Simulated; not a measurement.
# AlHO2+ (doublet): correlated methods under varied settings

What do other methods and options give for AlHO2+ (doublet) at this geometry, and how long do they take?

Method: the settings change from run to run; program: unnamed code, Gaussian basis.

13 further runs of the same task are left out: 4 that didn't finish, 9 set aside as unsound or not needed.

### Step 1. The system

The geometry is a PBE0/def2-TZVP stationary point (not a proven minimum) of the parent state, kept for this charge and spin.

4 atoms, charge 1, spin multiplicity 2.

Atoms are counted from 1 here; the program's logs count them from 0.

Bond lengths: Al1–O2 1.672 Å, Al1–H4 1.582 Å, O2–O3 1.289 Å. Angles: O2–Al1–H4 114.9°, Al1–O2–O3 156.2°.

### Step 2. BCCD(T) on ROHF/6-31G

in.yaml

```yaml
crystal:
  periodic: [false, false, false]
  atoms:
    - {symbol: Al, position_ang: [0.000000, 0.143052, 1.192526]}
    - {symbol: O, position_ang: [0.000000, -0.213386, -0.441523]}
    - {symbol: O, position_ang: [0.000000, 0.042530, -1.704961]}
    - {symbol: H, position_ang: [0.000000, -1.117308, 2.149210]}
basis:
  gaussian: {orbitals: 6-31G}
total_charge: 1
magnetization: {spin_polarized: false, initial_magnetization: 1}
hamiltonian: {pseudopotentials: {relativity: none}}
correlation: {method: bccd_t, electrons: all}
output: {forces: true}
```

The run is started by

```
$ dft run in.yaml --threads 1 --pin off --events-out ev --progress --plain --max-ram 2393MiB
```

Output:

```text
Functional definition: HF
  name "HF"
  cite "Fock, Z. Phys. 61, 126 (1930) doi:10.1007/BF01340294"
  parent pbe
  exchange = exact_x
  correlation = 0
326 factors; integrals over basis functions are off by at most 1.7e-4 eV
mean field evaluation 1: about -10636.0349 eV, gradient 6.6e1 eV
mean field evaluation 2: about -10636.0579 eV, gradient 6.6e1 eV
mean field evaluation 4: about -10656.2000 eV, gradient 2.6e1 eV
mean field evaluation 8: about -10658.7798 eV, gradient 4.9e-1 eV
mean field evaluation 16: about -10658.7826 eV, gradient 4.4e-5 eV
mean field evaluation 32: about -10658.6218 eV, gradient 6.9e-1 eV
mean field evaluation 64: about -10658.7823 eV, gradient 3.3e-2 eV
mean field evaluation 96: about -10647.7679 eV, gradient 1.7e1 eV
mean field evaluation 128: about -10658.6447 eV, gradient 3.5e-4 eV
mean field evaluation 160: about -10658.6441 eV, gradient 2.4e-1 eV
mean field evaluation 192: about -10651.9271 eV, gradient 1.4e0 eV
mean field evaluation 224: about -10651.9496 eV, gradient 1.2e-4 eV
mean field evaluation 256: about -10651.3521 eV, gradient 2.9e0 eV
mean field evaluation 288: about -10646.2478 eV, gradient 2.4e-1 eV
mean field evaluation 320: about -10650.7044 eV, gradient 1.9e0 eV
mean field evaluation 352: about -10647.2790 eV, gradient 1.8e1 eV
mean field evaluation 384: about -10644.9624 eV, gradient 2.6e-1 eV
mean field evaluation 416: about -10642.4177 eV, gradient 1.9e0 eV
mean field evaluation 448: about -10644.4599 eV, gradient 2.4e1 eV
mean field evaluation 480: about -10655.0871 eV, gradient 9.7e-4 eV
mean field -10658.78260716 eV, -391.7030360306 hartree, gradient 1.6e-6 eV, S^2 0.750000; 6 other end points of the search recorded, 0 dependent functions left out
mean field evaluation 512: about -10658.8081 eV, gradient 2.3e-1 eV
mean field evaluation 544: about -10658.8339 eV, gradient 2.1e-1 eV
mean field evaluation 576: about -10653.7043 eV, gradient 5.6e0 eV
determinant -10658.78260716 eV, -391.7030360306 hartree, with singles and doubles -10666.31739500 eV, -391.9799343766 hartree
determinant -10658.64466888 eV, -391.6979668925 hartree, with singles and doubles -10666.01336710 eV, -391.9687615575 hartree
determinant -10658.78260716 eV, -391.7030360306 hartree, with singles and doubles -10666.34102081 eV, -391.9808026093 hartree
determinant -10658.64466888 eV, -391.6979668925 hartree, with singles and doubles -10666.02390876 eV, -391.9691489562 hartree
mean field evaluation 608: about -10657.8529 eV, gradient 1.1e1 eV
reference -10658.78260716 eV, -391.7030360306 hartree; 15, 14 occupied and 18, 19 virtual orbitals, 326 factors
second order -6.90726307 eV of doubles, -0.04350624 eV of singles
cycle   1  -7.40236736 eV  change    1.6e-1 eV  update   5.4e-2
cycle   2  -7.46928174 eV  change   -6.7e-2 eV  update   1.8e-2
cycle   3  -7.45988174 eV  change    9.4e-3 eV  update   8.4e-3
cycle   4  -7.46037649 eV  change   -4.9e-4 eV  update   6.7e-3
cycle   5  -7.45739908 eV  change    3.0e-3 eV  update   4.0e-3
cycle   6  -7.46145613 eV  change   -4.1e-3 eV  update   3.4e-3
cycle   7  -7.46208475 eV  change   -6.3e-4 eV  update   2.7e-3
cycle   8  -7.46374368 eV  change   -1.7e-3 eV  update   2.0e-3
cycle   9  -7.46225462 eV  change    1.5e-3 eV  update   1.4e-3
cycle  10  -7.46213825 eV  change    1.2e-4 eV  update   7.2e-4
cycle  11  -7.46137899 eV  change    7.6e-4 eV  update   4.1e-4
cycle  12  -7.46127032 eV  change    1.1e-4 eV  update   2.1e-4
cycle  13  -7.46129433 eV  change   -2.4e-5 eV  update   1.1e-4
cycle  14  -7.46115489 eV  change    1.4e-4 eV  update   6.9e-5
cycle  15  -7.46124334 eV  change   -8.8e-5 eV  update   3.3e-5
cycle  16  -7.46118245 eV  change    6.1e-5 eV  update   2.0e-5
cycle  17  -7.46119598 eV  change   -1.4e-5 eV  update   1.0e-5
cycle  18  -7.46119472 eV  change    1.3e-6 eV  update   5.6e-6
cycle  19  -7.46119675 eV  change   -2.0e-6 eV  update   3.4e-6
cycle  20  -7.46119729 eV  change   -5.5e-7 eV  update   2.1e-6
cycle  21  -7.46119743 eV  change   -1.4e-7 eV  update   1.4e-6
cycle  22  -7.46119707 eV  change    3.6e-7 eV  update   8.7e-7
cycle  23  -7.46119720 eV  change   -1.3e-7 eV  update   6.2e-7
cycle  24  -7.46119751 eV  change   -3.2e-7 eV  update   4.6e-7
cycle  25  -7.46119731 eV  change    2.0e-7 eV  update   3.5e-7
cycle  26  -7.46119746 eV  change   -1.5e-7 eV  update   3.0e-7
cycle  27  -7.46119717 eV  change    2.9e-7 eV  update   2.4e-7
cycle  28  -7.46119714 eV  change    3.3e-8 eV  update   1.7e-7
cycle  29  -7.46119695 eV  change    1.9e-7 eV  update   1.0e-7
cycle  30  -7.46119707 eV  change   -1.1e-7 eV  update   7.0e-8
cycle  31  -7.46119703 eV  change    3.2e-8 eV  update   4.8e-8
perturbative correction -0.35803936 eV, -0.0131577038 hartree
the calculation of the forces begins
Total energy: -10666.60184355 eV, -391.9903876681 hartree
Atom 0 at     0.000000     0.143052     1.192526 Å, force     0.000000    -0.031858     2.040348 eV/Å
Atom 1 at     0.000000    -0.213386    -0.441523 Å, force    -0.000000    -0.590647     0.652397 eV/Å
Atom 2 at     0.000000     0.042530    -1.704961 Å, force    -0.000000     0.539268    -3.172024 eV/Å
Atom 3 at     0.000000    -1.117308     2.149210 Å, force    -0.000000     0.083237     0.479280 eV/Å
Dipole moment:    -0.000000     0.405316     1.148897 e Å
```

Wall time 18 s (1 thread of Arm Neoverse V2, shared host).

From the report: correlation -7.8192 eV; largest double amplitude 0.10.

### Step 3. CCSD(T) on UHF/6-31G*

in.yaml

```yaml
crystal:
  periodic: [false, false, false]
  atoms:
    - {symbol: Al, position_ang: [0.000000, 0.143052, 1.192526]}
    - {symbol: O, position_ang: [0.000000, -0.213386, -0.441523]}
    - {symbol: O, position_ang: [0.000000, 0.042530, -1.704961]}
    - {symbol: H, position_ang: [0.000000, -1.117308, 2.149210]}
basis:
  gaussian: {orbitals: "6-31G*"}
total_charge: 1
magnetization: {spin_polarized: true, initial_magnetization: 1}
correlation: {method: ccsd_t, electrons: all}
```

The command is unchanged.

Output:

```text
Functional definition: HF
  name "HF"
  cite "Fock, Z. Phys. 61, 126 (1930) doi:10.1007/BF01340294"
  parent pbe
  exchange = exact_x
  correlation = 0
449 factors; integrals over basis functions are off by at most 1.2e-3 eV
mean field evaluation 1: about -10642.3125 eV, gradient 4.8e1 eV
mean field evaluation 2: about -10642.3440 eV, gradient 4.8e1 eV
mean field evaluation 4: about -10657.3206 eV, gradient 2.0e1 eV
mean field evaluation 8: about -10660.6423 eV, gradient 6.5e-1 eV
mean field evaluation 16: about -10660.6622 eV, gradient 5.8e-6 eV
mean field evaluation 32: about -10660.7749 eV, gradient 2.2e-3 eV
mean field evaluation 64: about -10660.6622 eV, gradient 4.8e-5 eV
mean field evaluation 96: about -10660.6622 eV, gradient 1.3e-6 eV
mean field evaluation 128: about -10660.7244 eV, gradient 3.8e-1 eV
mean field evaluation 160: about -10660.6875 eV, gradient 1.1e0 eV
mean field evaluation 192: about -10660.4714 eV, gradient 1.3e0 eV
mean field evaluation 224: about -10657.4034 eV, gradient 8.0e0 eV
mean field evaluation 256: about -10660.6622 eV, gradient 1.8e-6 eV
mean field evaluation 288: about -10658.7757 eV, gradient 5.6e-3 eV
mean field evaluation 320: about -10659.5459 eV, gradient 2.8e0 eV
mean field evaluation 352: about -10657.9463 eV, gradient 4.5e0 eV
mean field evaluation 384: about -10651.3665 eV, gradient 2.4e1 eV
mean field evaluation 416: about -10660.7750 eV, gradient 4.6e-3 eV
mean field evaluation 448: about -10655.9120 eV, gradient 4.3e-1 eV
mean field evaluation 480: about -10653.6836 eV, gradient 4.2e0 eV
mean field evaluation 512: about -10652.5680 eV, gradient 1.8e1 eV
mean field evaluation 544: about -10656.9857 eV, gradient 5.5e-2 eV
mean field evaluation 576: about -10653.6385 eV, gradient 8.6e0 eV
mean field evaluation 608: about -10654.0365 eV, gradient 2.0e-3 eV
mean field evaluation 640: about -10657.6109 eV, gradient 4.9e0 eV
mean field evaluation 672: about -10658.7091 eV, gradient 1.9e-1 eV
mean field evaluation 704: about -10660.6284 eV, gradient 1.4e-1 eV
mean field evaluation 736: about -10660.7670 eV, gradient 5.5e-1 eV
mean field evaluation 768: about -10658.7757 eV, gradient 1.9e-3 eV
mean field evaluation 800: about -10656.9856 eV, gradient 3.8e-2 eV
mean field evaluation 832: about -10655.9000 eV, gradient 3.5e-2 eV
mean field evaluation 864: about -10660.3892 eV, gradient 3.3e0 eV
mean field evaluation 896: about -10660.6622 eV, gradient 3.8e-3 eV
mean field evaluation 928: about -10660.4979 eV, gradient 4.2e0 eV
mean field evaluation 960: about -10660.0452 eV, gradient 2.5e0 eV
mean field evaluation 992: about -10658.9098 eV, gradient 7.0e-2 eV
mean field evaluation 1024: about -10658.9193 eV, gradient 2.9e-1 eV
mean field evaluation 1056: about -10658.9086 eV, gradient 2.3e-2 eV
mean field evaluation 1088: about -10656.8123 eV, gradient 6.5e0 eV
mean field evaluation 1120: about -10656.3207 eV, gradient 4.6e-3 eV
mean field -10660.77495465 eV, -391.7762534506 hartree, gradient 4.3e-6 eV, S^2 0.761112; 17 other end points of the search recorded, 0 dependent functions left out
determinant -10660.77495465 eV, -391.7762534506 hartree, with singles and doubles -10671.74758129 eV, -392.1794900419 hartree
determinant -10660.66215487 eV, -391.7721081351 hartree, with singles and doubles -10671.51638209 eV, -392.1709936284 hartree
determinant -10658.77568029 eV, -391.7027814731 hartree, with singles and doubles -10669.63853624 eV, -392.1019840660 hartree
determinant -10658.70571658 eV, -391.7002103542 hartree, with singles and doubles -10669.67738881 eV, -392.1034118716 hartree
determinant -10658.01432182 eV, -391.6748020655 hartree, with singles and doubles -10668.57185541 eV, -392.0627842685 hartree
determinant -10660.77495465 eV, -391.7762534506 hartree, with singles and doubles -10671.76341671 eV, -392.1800719830 hartree
determinant -10660.66215487 eV, -391.7721081351 hartree, with singles and doubles -10671.52518125 eV, -392.1713169914 hartree
reference -10660.77495465 eV, -391.7762534506 hartree; 15, 14 occupied and 36, 37 virtual orbitals, 449 factors
second order -10.31054071 eV of doubles, -0.00000000 eV of singles
cycle   1  -10.98846228 eV  change   -2.2e-7 eV  update   2.1e-6
perturbative correction -0.36825768 eV, -0.0135332200 hartree
Total energy: -10672.13167461 eV, -392.1936052112 hartree
```

Wall time 34 s (1 thread of Arm Neoverse V2, shared host).

From the report: ⟨S²⟩ of the determinant 0.761 (pure doublet: 0.75); correlation -11.3567 eV; T1 0.036; largest double amplitude 0.08.

### Step 4. CASSCF(5,4)/STO-3G

Changes to in.yaml since step 3:

```diff
@@ -8,5 +8,6 @@
 basis:
-  gaussian: {orbitals: "6-31G*"}
+  gaussian: {orbitals: STO-3G}
 total_charge: 1
-magnetization: {spin_polarized: true, initial_magnetization: 1}
-correlation: {method: ccsd_t, electrons: all}
+magnetization: {spin_polarized: false, initial_magnetization: 1}
+correlation: {active_space: {window: {electrons: 5, orbitals: 4}}}
+output: {forces: true}
```

Same command.

Output:

```text
Functional definition: HF
  name "HF"
  cite "Fock, Z. Phys. 61, 126 (1930) doi:10.1007/BF01340294"
  parent pbe
  exchange = exact_x
  correlation = 0
252 factors; integrals over basis functions are off by at most 3.1e-5 eV
mean field evaluation 1: about -10526.6374 eV, gradient 2.4e1 eV
mean field evaluation 2: about -10526.7592 eV, gradient 2.4e1 eV
mean field evaluation 4: about -10530.0885 eV, gradient 1.1e1 eV
mean field evaluation 8: about -10531.3784 eV, gradient 4.4e-1 eV
mean field evaluation 16: about -10530.9617 eV, gradient 3.5e0 eV
mean field evaluation 32: about -10531.2186 eV, gradient 8.8e-1 eV
mean field evaluation 64: about -10531.0694 eV, gradient 1.6e-6 eV
mean field -10531.37653260 eV, -387.0209491498 hartree, gradient 1.3e-6 eV, S^2 0.750000; 8 other end points of the search recorded, 0 dependent functions left out
reference -10531.37653260 eV, -387.0209491498 hartree; 15, 14 occupied and 5, 6 virtual orbitals, 252 factors
state -10532.30216117 eV, -387.0549653723 hartree
the calculation of the forces begins
Total energy: -10532.30216117 eV, -387.0549653723 hartree
Atom 0 at     0.000000     0.143052     1.192526 Å, force    -0.000000    -1.742118     1.575457 eV/Å
Atom 1 at     0.000000    -0.213386    -0.441523 Å, force     0.000000    -1.658366     2.030620 eV/Å
Atom 2 at     0.000000     0.042530    -1.704961 Å, force    -0.000000     1.276975    -2.396719 eV/Å
Atom 3 at     0.000000    -1.117308     2.149210 Å, force     0.000000     2.123508    -1.209358 eV/Å
Dipole moment:     0.000000     0.378647     0.831044 e Å
```

Run time: 0.48 s. Hardware: 1 thread of Arm Neoverse V2, shared host.

From the report: 24 determinants; active occupations 2.00, 1.84, 1.00, 0.16.

### Step 5. CCSD on UHF/cc-pVDZ

in.yaml

```yaml
crystal:
  periodic: [false, false, false]
  atoms:
    - {symbol: Al, position_ang: [0.000000, 0.143052, 1.192526]}
    - {symbol: O, position_ang: [0.000000, -0.213386, -0.441523]}
    - {symbol: O, position_ang: [0.000000, 0.042530, -1.704961]}
    - {symbol: H, position_ang: [0.000000, -1.117308, 2.149210]}
basis:
  gaussian: {orbitals: cc-pVDZ}
total_charge: 1
magnetization: {spin_polarized: true, initial_magnetization: 1}
hamiltonian: {pseudopotentials: {relativity: none}}
correlation: {method: ccsd, electrons: valence, diis_vectors: 4}
```

The command is unchanged.

Output:

```text
Functional definition: HF
  name "HF"
  cite "Fock, Z. Phys. 61, 126 (1930) doi:10.1007/BF01340294"
  parent pbe
  exchange = exact_x
  correlation = 0
484 factors; integrals over basis functions are off by at most 1.1e-3 eV
mean field evaluation 1: about -10655.9604 eV, gradient 3.1e1 eV
mean field evaluation 2: about -10656.0545 eV, gradient 3.1e1 eV
mean field evaluation 4: about -10661.1608 eV, gradient 3.9e0 eV
mean field evaluation 8: about -10661.4230 eV, gradient 5.1e-1 eV
mean field evaluation 16: about -10661.4290 eV, gradient 1.6e-6 eV
mean field evaluation 32: about -10652.4220 eV, gradient 3.1e1 eV
mean field evaluation 64: about -10661.3117 eV, gradient 2.3e-4 eV
mean field evaluation 96: about -10661.2877 eV, gradient 8.3e-1 eV
mean field evaluation 128: about -10661.1023 eV, gradient 2.2e0 eV
mean field evaluation 160: about -10661.3014 eV, gradient 7.6e-1 eV
mean field evaluation 192: about -10661.3116 eV, gradient 1.8e-1 eV
mean field evaluation 224: about -10659.4603 eV, gradient 1.9e-1 eV
mean field evaluation 256: about -10661.3116 eV, gradient 6.4e-2 eV
mean field evaluation 288: about -10660.7396 eV, gradient 9.3e-1 eV
mean field evaluation 320: about -10658.6978 eV, gradient 7.4e-2 eV
mean field evaluation 352: about -10656.0379 eV, gradient 1.4e0 eV
mean field evaluation 384: about -10652.7191 eV, gradient 2.7e1 eV
mean field evaluation 416: about -10659.5933 eV, gradient 2.0e0 eV
mean field evaluation 448: about -10657.6714 eV, gradient 5.8e-1 eV
mean field evaluation 480: about -10658.8866 eV, gradient 1.6e1 eV
mean field evaluation 512: about -10656.6615 eV, gradient 3.7e-1 eV
mean field evaluation 544: about -10652.1383 eV, gradient 3.1e1 eV
mean field evaluation 576: about -10661.4290 eV, gradient 5.4e-3 eV
mean field evaluation 608: about -10656.9785 eV, gradient 5.3e-1 eV
mean field evaluation 640: about -10658.0383 eV, gradient 8.5e0 eV
mean field evaluation 672: about -10657.9509 eV, gradient 2.0e-1 eV
mean field evaluation 704: about -10657.5089 eV, gradient 2.9e0 eV
mean field evaluation 736: about -10661.4290 eV, gradient 3.9e-3 eV
mean field evaluation 768: about -10661.0406 eV, gradient 3.2e0 eV
mean field evaluation 800: about -10661.4290 eV, gradient 1.1e-2 eV
mean field evaluation 832: about -10659.6059 eV, gradient 8.6e-2 eV
mean field evaluation 864: about -10659.6058 eV, gradient 1.1e-1 eV
mean field evaluation 896: about -10659.6059 eV, gradient 1.1e-1 eV
mean field evaluation 928: about -10660.4682 eV, gradient 1.0e0 eV
mean field evaluation 960: about -10657.6065 eV, gradient 9.5e0 eV
mean field evaluation 992: about -10657.0032 eV, gradient 5.4e-2 eV
mean field -10661.42903936 eV, -391.8002906202 hartree, gradient 3.6e-6 eV, S^2 0.761263; 17 other end points of the search recorded, 0 dependent functions left out
determinant -10661.42903936 eV, -391.8002906202 hartree, with singles and doubles -10672.47499731 eV, -392.2062220877 hartree
determinant -10661.31173722 eV, -391.7959798463 hartree, with singles and doubles -10672.22718431 eV, -392.1971151278 hartree
determinant -10659.47333946 eV, -391.7284199746 hartree, with singles and doubles -10670.47456049 eV, -392.1327073906 hartree
determinant -10659.42625751 eV, -391.7266897447 hartree, with singles and doubles -10670.51016062 eV, -392.1340156713 hartree
determinant -10658.69804100 eV, -391.6999282816 hartree, with singles and doubles -10669.40113803 eV, -392.0932598429 hartree
determinant -10657.95189224 eV, -391.6725078204 hartree, with singles and doubles -10667.99611211 eV, -392.0416260925 hartree
determinant -10661.42903936 eV, -391.8002906202 hartree, with singles and doubles -10672.49225189 eV, -392.2068561819 hartree
determinant -10661.31173722 eV, -391.7959798463 hartree, with singles and doubles -10672.23671019 eV, -392.1974651978 hartree
7 core orbitals not correlated: weight in the atoms' cores, before any rotation towards them, 1.000 or more for the frozen orbitals, at most 0.000 for the correlated occupied ones
reference -10661.42903936 eV, -391.8002906202 hartree; 8, 7 occupied and 36, 37 virtual orbitals, 484 factors
second order -10.34281735 eV of doubles, -0.00000000 eV of singles
cycle   1  -11.06321247 eV  change    6.5e-8 eV  update   2.4e-6
Total energy: -10672.49225183 eV, -392.2068561795 hartree
```

Wall time 13 s (1 thread of Arm Neoverse V2, shared host).

From the report: ⟨S²⟩ of the determinant 0.761 (pure doublet: 0.75); correlation -11.0632 eV; T1 0.051; largest double amplitude 0.08.

### Step 6. MP2 on UHF/cc-pVDZ

Changes to in.yaml since step 5:

```diff
@@ -11,3 +11,2 @@
 magnetization: {spin_polarized: true, initial_magnetization: 1}
-hamiltonian: {pseudopotentials: {relativity: none}}
-correlation: {method: ccsd, electrons: valence, diis_vectors: 4}
+correlation: {method: mp2, electrons: valence}
```

Same command.

Output:

```text
Functional definition: HF
  name "HF"
  cite "Fock, Z. Phys. 61, 126 (1930) doi:10.1007/BF01340294"
  parent pbe
  exchange = exact_x
  correlation = 0
484 factors; integrals over basis functions are off by at most 1.1e-3 eV
mean field evaluation 1: about -10655.9604 eV, gradient 3.1e1 eV
mean field evaluation 2: about -10656.0545 eV, gradient 3.1e1 eV
mean field evaluation 4: about -10661.1608 eV, gradient 3.9e0 eV
mean field evaluation 8: about -10661.4230 eV, gradient 5.1e-1 eV
mean field evaluation 16: about -10661.4290 eV, gradient 1.6e-6 eV
mean field evaluation 32: about -10659.4733 eV, gradient 1.3e-5 eV
mean field evaluation 64: about -10661.4260 eV, gradient 2.6e-1 eV
mean field evaluation 96: about -10661.4290 eV, gradient 1.0e-1 eV
mean field evaluation 128: about -10659.4477 eV, gradient 3.3e-1 eV
mean field evaluation 160: about -10661.3054 eV, gradient 8.0e-1 eV
mean field evaluation 192: about -10661.4125 eV, gradient 1.4e-1 eV
mean field -10661.42903936 eV, -391.8002906202 hartree, gradient 3.6e-6 eV, S^2 0.761263; 14 other end points of the search recorded, 0 dependent functions left out
7 core orbitals not correlated: weight in the atoms' cores, before any rotation towards them, 1.000 or more for the frozen orbitals, at most 0.000 for the correlated occupied ones
reference -10661.42903936 eV, -391.8002906202 hartree; 8, 7 occupied and 36, 37 virtual orbitals, 484 factors
second order -10.34281735 eV of doubles, -0.00000000 eV of singles
Total energy: -10671.77185671 eV, -392.1803821473 hartree
```

It took 2.4 s on 1 thread of Arm Neoverse V2, shared host.

From the report: ⟨S²⟩ of the determinant 0.761 (pure doublet: 0.75).

### Step 7. HF/cc-pVDZ

Changes to in.yaml since step 6:

```diff
@@ -10,3 +10,4 @@
 total_charge: 1
-magnetization: {spin_polarized: true, initial_magnetization: 1}
-correlation: {method: mp2, electrons: valence}
+magnetization: {spin_polarized: false, initial_magnetization: 1}
+hamiltonian: {xc: hf}
+output: {orbitals: {seedname: orbitals}}
```

The command is unchanged.

Output:

```text
Functional definition: HF
  name "HF"
  cite "Fock, Z. Phys. 61, 126 (1930) doi:10.1007/BF01340294"
  parent pbe
  exchange = exact_x
  correlation = 0
484 factors; integrals over basis functions are off by at most 1.1e-3 eV
mean field evaluation 1: about -10641.2781 eV, gradient 6.5e1 eV
mean field evaluation 2: about -10641.3827 eV, gradient 6.5e1 eV
mean field evaluation 4: about -10658.7136 eV, gradient 2.5e1 eV
mean field evaluation 8: about -10661.1242 eV, gradient 1.4e0 eV
mean field evaluation 16: about -10661.1722 eV, gradient 3.6e-4 eV
mean field evaluation 32: about -10661.2877 eV, gradient 2.3e-2 eV
mean field evaluation 64: about -10661.1723 eV, gradient 7.5e-2 eV
mean field evaluation 96: about -10644.7838 eV, gradient 4.0e1 eV
mean field evaluation 128: about -10661.1634 eV, gradient 7.1e-1 eV
mean field evaluation 160: about -10653.4309 eV, gradient 3.9e0 eV
mean field evaluation 192: about -10650.5436 eV, gradient 1.4e1 eV
mean field evaluation 224: about -10661.1720 eV, gradient 1.4e-1 eV
mean field -10661.28766213 eV, -391.7950951028 hartree, gradient 2.6e-6 eV, S^2 0.750000; 2 other end points of the search recorded, 0 dependent functions left out
reference -10661.28766213 eV, -391.7950951028 hartree; 15, 14 occupied and 36, 37 virtual orbitals, 484 factors
Total energy: -10661.28766213 eV, -391.7950951028 hartree
```

Wall time 0.99 s (1 thread of Arm Neoverse V2, shared host).

(Continued in part 2 of 2.)
